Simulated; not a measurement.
TlInTe2 (I4/mcm, No. 140), treated with r²SCAN0 (plane waves, PAW).

Settings: plane-wave cutoff 520 eV, 4×4×4 k mesh, Fermi–Dirac smearing 0.01 eV, scalar-relativistic PAW data made under PBE.

Cell (measured lattice):

```cif
data_In4Te8Tl4
_chemical_formula_sum 'Tl4 In4 Te8'
_space_group_name_H-M_alt 'I4/mcm'
_space_group_IT_number 140
_space_group_name_Hall '-I 4 2c'
_cell_length_a 8.49400
_cell_length_b 8.49400
_cell_length_c 7.18100
_cell_angle_alpha 90.000
_cell_angle_beta 90.000
_cell_angle_gamma 90.000
loop_
_atom_site_label
_atom_site_type_symbol
_atom_site_symmetry_multiplicity
_atom_site_Wyckoff_symbol
_atom_site_fract_x
_atom_site_fract_y
_atom_site_fract_z
_atom_site_occupancy
Tl1 Tl 4 a 0.00000 0.00000 0.25000 1
In1 In 4 b 0.00000 0.50000 0.25000 1
Te1 Te 8 h 0.31870 0.18130 0.00000 1
```
(The calculation used a cell of 8 atoms; values per cell refer to that cell.)

### Question
Estimate the band gap, smallest direct gap on the k points sampled and direct gap at Γ that the calculation returns.

### Answer

- band gap: 1.82 eV
- smallest direct gap on the k points sampled: 1.91 eV
- direct gap at Γ: 4.04 eV

Measured, for comparison: band gap 0.75 ± 0.05 eV (temperature not stated, midpoint of the printed range, thermal gap, spread of authors; as tabulated in arXiv:0804.1639).

Note: cell and atoms aren't relaxed at this level (largest force component 0.20 eV/Å, pressure 0.6 GPa).

Spin–orbit coupling is not included; with these elements it can move the gap by several tenths of an eV or more.

The computed numbers hold no vibrational or temperature effects.

Computing time: around 12 core-minutes (rough).
